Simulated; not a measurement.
# MgF radical: energies up the ladder, part 2 of 2

Aim: energies up the ladder, for MgF radical, with the cost of each level. Spin multiplicity 2.

Gaussian bases. The steps go on from the part before.

## Step 7: Single point, B3LYP-D4/def2-TZVPP

Contents of input.yaml:

```yaml
crystal:
  periodic: [false, false, false]
  atoms:
    - { symbol: F, position_ang: [0.0, 0.0, -0.01629969] }
    - { symbol: Mg, position_ang: [0.0, 0.0, 1.74752969] }
magnetization:
  spin_polarized: true
  initial_magnetization: 1
basis:
  gaussian: { orbitals: def2-TZVPP }
hamiltonian:
  xc: { name: B3LYP }
  dispersion: d4
```

Run with:

```sh
$ dft run input.yaml --threads 1 --pin off --max-ram 2560MiB --backend cpu --events-out ev --progress --plain --runs-dir out
```

What it wrote:

```text
Warning: RAYON_NUM_THREADS=1 ignored (pool sized by the plan → 1); use --threads N
Engine: dft, x86_64-unknown-linux-gnu
Functional definition: B3LYP
  parameter a0 = 0.2
  parameter ax = 0.72
  parameter ac = 0.81
  exchange = (1 - a0 - ax)*slater_x + ax*b88_x + a0*exact_x
  correlation = (1 - ac)*vwn_rpa_c + ac*lyp_c
444 factors; their error is unknown
mean field evaluation 1: about -8160.4035 eV, gradient 3.3e1 eV
mean field evaluation 2: about -8112.1828 eV, gradient 1.2e2 eV
mean field evaluation 4: about -8164.0492 eV, gradient 1.6e0 eV
mean field evaluation 8: about -8164.0810 eV, gradient 2.2e-2 eV
mean field -8164.08104337 eV, -300.0244445309 hartree, gradient 3.0e-5 eV, S^2 0.750271; 0 other end points of the search recorded, 0 dependent functions left out
reference -8164.08123138 eV, -300.0244514402 hartree; 11, 10 occupied and 52, 53 virtual orbitals, 444 factors
Total energy: -8164.10975461 eV, -300.0254996495 hartree
```

Wall time 3.5 s (1 thread of AMD EPYC (Zen 3), shared host); peak memory 0.12 GiB.

## Step 8: Single point, wB97M-V/def2-TZVPP

input.yaml, as its differences from that of step 7:

```diff
@@ -11,3 +11,2 @@
 hamiltonian:
-  xc: { name: B3LYP }
-  dispersion: d4
+  xc: { name: wB97M-V }
```

Run with:

```sh
$ dft run input.yaml --threads 1 --pin off --max-ram 2560MiB --backend cpu --events-out ev --progress --plain --runs-dir out
```

What it wrote, cut to the lines that bear on the results:

```text
Warning: RAYON_NUM_THREADS=1 ignored (pool sized by the plan → 1); use --threads N
[...]
Functional definition: wB97M-V
[...]
  gx(w, u) = 1 - cx + cx01*u + cx10*w
  gss(w, u) = css00 + css04*u^4 + css10*w + css20*w^2 + css43*w^4*u^3
  gos(w, u) = cos00 + cos10*w + (cos20 + cos21*u)*w^2 + (cos60 + cos61*u)*w^6
[...]
      + integral(e_c_pw_mod_opposite_spin*gos(b97_w_opposite, b97_u_opposite)) + vv10(b, c)
444 factors; their error is unknown
102 factors; integrals over basis functions are off by at most 2.8e-5 eV
[...]
mean field -8162.40309837 eV, -299.9627811897 hartree, gradient 7.1e-5 eV, S^2 0.750479; 0 other end points of the search recorded, 0 dependent functions left out
reference -8162.40314140 eV, -299.9627827708 hartree; 11, 10 occupied and 52, 53 virtual orbitals, 444 factors
Total energy: -8162.40314140 eV, -299.9627827708 hartree
```

Wall time 10 s (1 thread of AMD EPYC (Zen 3), shared host); peak memory 0.2 GiB.

## Step 9: Single point, B2PLYP/def2-TZVPP

input.yaml, as its differences from that of step 8:

```diff
@@ -11,2 +11,2 @@
 hamiltonian:
-  xc: { name: wB97M-V }
+  xc: { name: B2PLYP }
```

Run with:

```sh
$ dft run input.yaml --threads 1 --pin off --max-ram 2560MiB --backend cpu --events-out ev --progress --plain --runs-dir out
```

What it wrote, cut to the lines that bear on the results:

```text
Warning: RAYON_NUM_THREADS=1 ignored (pool sized by the plan → 1); use --threads N
[...]
Functional definition: B2PLYP
[...]
485 factors; integrals over basis functions are off by at most 1.1e-3 eV
[...]
mean field -8156.61124261 eV, -299.7499344163 hartree, gradient 2.6e-6 eV, S^2 0.750355; 0 other end points of the search recorded, 0 dependent functions left out
2 core orbitals not correlated: weight in the atoms' cores, before any rotation towards them, 1.000 or more for the frozen orbitals, at most 0.000 for the correlated occupied ones
reference -8156.61136120 eV, -299.7499387744 hartree; 9, 8 occupied and 52, 53 virtual orbitals, 485 factors
second order -13.79820089 eV of doubles, -0.00000000 eV of singles
Total energy: -8160.33687544 eV, -299.8868488975 hartree
```

It took 4.7 s on 1 thread of AMD EPYC (Zen 3), shared host; peak memory 0.12 GiB.

## Step 10: Single point, LDA/def2-TZVPP

input.yaml, as its differences from that of step 9:

```diff
@@ -11,2 +11,2 @@
 hamiltonian:
-  xc: { name: B2PLYP }
+  xc: lda
```

Run with:

```sh
$ dft run input.yaml --threads 1 --pin off --max-ram 2560MiB --backend cpu --events-out ev --progress --plain --runs-dir out
```

What it wrote:

```text
Warning: RAYON_NUM_THREADS=1 ignored (pool sized by the plan → 1); use --threads N
[... 1 set-up line as earlier in the session ...]
Functional definition: SPW92
  exchange = slater_x
  correlation = pw_c
444 factors; their error is unknown
mean field evaluation 1: about -8116.7142 eV, gradient 3.4e1 eV
mean field evaluation 2: about -7971.1568 eV, gradient 1.7e2 eV
mean field evaluation 4: about -8120.3078 eV, gradient 4.3e0 eV
mean field evaluation 8: about -8120.3666 eV, gradient 4.5e-2 eV
mean field -8120.36657056 eV, -298.4179672859 hartree, gradient 5.1e-5 eV, S^2 0.750373; 0 other end points of the search recorded, 0 dependent functions left out
reference -8120.36660539 eV, -298.4179685658 hartree; 11, 10 occupied and 52, 53 virtual orbitals, 444 factors
Total energy: -8120.36660539 eV, -298.4179685658 hartree
```

Wall time 1.8 s (1 thread of AMD EPYC (Zen 3), shared host); peak memory 0.1 GiB.

## Step 11: Single point, PBE0-D4/def2-SVP

input.yaml, as its differences from that of step 10:

```diff
@@ -9,4 +9,5 @@
 basis:
-  gaussian: { orbitals: def2-TZVPP }
+  gaussian: { orbitals: def2-SVP }
 hamiltonian:
-  xc: lda
+  xc: pbe0
+  dispersion: d4
```

Run with:

```sh
$ dft run input.yaml --threads 1 --pin off --max-ram 2560MiB --backend cpu --events-out ev --progress --plain --runs-dir out
```

What it wrote:

```text
Warning: RAYON_NUM_THREADS=1 ignored (pool sized by the plan → 1); use --threads N
[... 2 set-up lines as earlier in the session ...]
  parameter a = 0.25
[... 2 set-up lines as earlier in the session ...]
  exchange = (1 - a)*pbe_x(kappa = kappa, mu = beta*pi^2/3) + a*exact_x
[... 1 set-up line as earlier in the session ...]
275 factors; integrals over basis functions are off by at most 5.7e-4 eV
mean field evaluation 1: about -8149.4177 eV, gradient 2.9e1 eV
mean field evaluation 2: about -8125.6170 eV, gradient 8.7e1 eV
mean field evaluation 4: about -8152.5342 eV, gradient 5.7e-1 eV
mean field evaluation 8: about -8152.6359 eV, gradient 5.3e-2 eV
mean field evaluation 16: about -8152.6359 eV, gradient 3.3e-5 eV
mean field -8152.63590583 eV, -299.6038434841 hartree, gradient 3.3e-5 eV, S^2 0.750329; 0 other end points of the search recorded, 0 dependent functions left out
reference -8152.63593858 eV, -299.6038446877 hartree; 11, 10 occupied and 21, 22 virtual orbitals, 275 factors
Total energy: -8152.65001612 eV, -299.6043620279 hartree
```

Run time: 2.9 s. Hardware: 1 thread of AMD EPYC (Zen 3), shared host; peak memory 0.097 GiB.

## Step 12: Single point, PBE-D4/def2-SVP

input.yaml, as its differences from that of step 11:

```diff
@@ -11,3 +11,3 @@
 hamiltonian:
-  xc: pbe0
+  xc: pbe
   dispersion: d4
```

Run with:

```sh
$ dft run input.yaml --threads 1 --pin off --max-ram 2560MiB --backend cpu --events-out ev --progress --plain --runs-dir out
```

What it wrote, cut to the lines that bear on the results:

```text
Warning: RAYON_NUM_THREADS=1 ignored (pool sized by the plan → 1); use --threads N
[... 6 set-up lines as earlier in the session ...]
327 factors; their error is unknown
mean field evaluation 1: about -8148.7168 eV, gradient 3.1e1 eV
mean field evaluation 2: about -8002.3665 eV, gradient 1.7e2 eV
mean field evaluation 4: about -8152.1486 eV, gradient 3.5e0 eV
mean field evaluation 8: about -8152.1726 eV, gradient 7.2e-3 eV
mean field -8152.17263368 eV, -299.5868185467 hartree, gradient 3.6e-5 eV, S^2 0.750313; 0 other end points of the search recorded, 0 dependent functions left out
reference -8152.17267647 eV, -299.5868201192 hartree; 11, 10 occupied and 21, 22 virtual orbitals, 327 factors
Total energy: -8152.18979797 eV, -299.5874493226 hartree
```

Wall time 2.5 s (1 thread of AMD EPYC (Zen 3), shared host); peak memory 0.094 GiB.

## Step 13: Single point, CCSD(T)/def2-TZVPP

input.yaml, as its differences from that of step 12:

```diff
@@ -9,5 +9,6 @@
 basis:
-  gaussian: { orbitals: def2-SVP }
-hamiltonian:
-  xc: pbe
-  dispersion: d4
+  gaussian: { orbitals: def2-TZVPP }
+correlation:
+  method: ccsd_t
+scf:
+  omitted_lower_state_checks: [cluster_reference]
```

Run with:

```sh
$ dft run input.yaml --threads 1 --pin off --max-ram 2560MiB --backend cpu --events-out ev --progress --plain --runs-dir out
```

What it wrote, cut to the lines that bear on the results:

```text
Warning: RAYON_NUM_THREADS=1 ignored (pool sized by the plan → 1); use --threads N
[...]
Functional definition: HF
[...]
485 factors; integrals over basis functions are off by at most 1.1e-3 eV
[...]
mean field -8140.07700805 eV, -299.1423125035 hartree, gradient 9.9e-6 eV, S^2 0.750376; 0 other end points of the search recorded, 0 dependent functions left out
2 core orbitals not correlated: weight in the atoms' cores, before any rotation towards them, 1.000 or more for the frozen orbitals, at most 0.000 for the correlated occupied ones
reference -8140.07700805 eV, -299.1423125035 hartree; 9, 8 occupied and 52, 53 virtual orbitals, 485 factors
second order -11.90444134 eV of doubles, -0.00000000 eV of singles
cycle   1  -11.78689260 eV  change    1.2e-1 eV  update   6.9e-2
[...]
cycle  10  -12.00028057 eV  change   -1.3e-5 eV  update   1.2e-5
perturbative correction -0.24175283 eV, -0.0088842526 hartree
Total energy: -8152.31904145 eV, -299.5921989328 hartree
Checks for a lower state left out: cluster_reference
```

It took 12 s on 1 thread of AMD EPYC (Zen 3), shared host; peak memory 0.23 GiB.

## Step 14: Single point, CCSD(T)/def2-QZVPP

input.yaml, as its differences from that of step 13:

```diff
@@ -9,3 +9,3 @@
 basis:
-  gaussian: { orbitals: def2-TZVPP }
+  gaussian: { orbitals: def2-QZVPP.json }
 correlation:
```

Run with:

```sh
$ dft run input.yaml --threads 1 --pin off --max-ram 2560MiB --backend cpu --events-out ev --progress --plain --runs-dir out
```

What it wrote, cut to the lines that bear on the results:

```text
Warning: RAYON_NUM_THREADS=1 ignored (pool sized by the plan → 1); use --threads N
[...]
[... 1 set-up line as earlier in the session ...]
[...]
777 factors; integrals over basis functions are off by at most 1.2e-3 eV
[...]
mean field -8140.49518334 eV, -299.1576801620 hartree, gradient 4.4e-6 eV, S^2 0.750367; 0 other end points of the search recorded, 0 dependent functions left out
2 core orbitals not correlated: weight in the atoms' cores, before any rotation towards them, 1.000 or more for the frozen orbitals, at most 0.000 for the correlated occupied ones
reference -8140.49518334 eV, -299.1576801620 hartree; 9, 8 occupied and 109, 110 virtual orbitals, 777 factors
second order -13.61331867 eV of doubles, -0.00000000 eV of singles
cycle   1  -13.48253028 eV  change    1.3e-1 eV  update   6.9e-2
[...]
cycle  10  -13.71369302 eV  change   -2.1e-5 eV  update   1.5e-5
perturbative correction -0.32466144 eV, -0.0119310878 hartree
Total energy: -8154.53353781 eV, -299.6735801731 hartree
Checks for a lower state left out: cluster_reference
```

Run time: 51 s. Hardware: 1 thread of AMD EPYC (Zen 3), shared host; peak memory 0.89 GiB.

## Step 15: Extrapolation to the basis-set limit

CCSD(T)/CBS estimate, frozen core: CCSD(T) correlation extrapolated, from def2-TZVPP and def2-QZVPP: mean field -8140.5528 eV, total -8155.9217 eV. The exponents are 7.88 (mean field) and 2.97 (correlation).

## Step 16: Geometries side by side

```tsv
level	F1–Mg2 (Å)	rotational constants (MHz)	dipole (D)	highest frequency (cm⁻¹)	CPU time
PBE0-D4/def2-TZVPP	1.7638	15323	3.23	698	12 s
```

Constants are for the commonest isotopes at the equilibrium geometry; times are CPU times of the relaxations.

## Step 17: Total energies

```tsv
level	energy (eV)	CPU time
PBE-D4/def2-TZVPP	-8157.5506	2 s
r2SCAN-D4/def2-TZVPP	-8161.6593	4 s
B3LYP-D4/def2-TZVPP	-8164.1098	2.4 s
wB97M-V/def2-TZVPP	-8162.4031	8.6 s
B2PLYP/def2-TZVPP	-8160.3369	3.3 s
LDA/def2-TZVPP	-8120.3666	1.1 s
PBE0-D4/def2-SVP	-8152.6500	2 s
PBE-D4/def2-SVP	-8152.1898	1.4 s
CCSD(T)/def2-TZVPP	-8152.3190	8.5 s
CCSD(T)/def2-QZVPP	-8154.5335	43 s
CCSD(T)/CBS	-8155.9217	-
```

## Step 18: What came out

What follows sums up all 2 parts.

| quantity | value |
| --- | --- |
| F1–Mg2 at PBE0-D4/def2-TZVPP | 1.764 Å |
| frequencies at PBE0-D4/def2-TZVPP | 698 cm⁻¹ |
| energy at CCSD(T)/CBS | -8155.922 eV |

In words: The geometry at PBE0-D4/def2-TZVPP gives a rotational constant B of 0.51112 cm⁻¹ for the commonest isotopes; measured is 0.519273 cm⁻¹ (quoted in “Radiative Decay Rate and Branching Fractions of MgF”, 2023, arxiv:2303.16276), a miss of -1.6 %. A measured dipole moment of FMg is 2.88 D (“Hyperfine resolved optical spectroscopy of the A^2\Pi \leftarrow X^2\Sigma^+ transition in MgF”, 2021, arxiv:2112.06555); the calculated 3.23 D misses it by +12.2 %. That is PBE0-D4/def2-TZVPP. No mode is imaginary, so the geometry is a minimum. These totals serve in differences with atoms or fragments at the same level; alone they don't rank the methods.
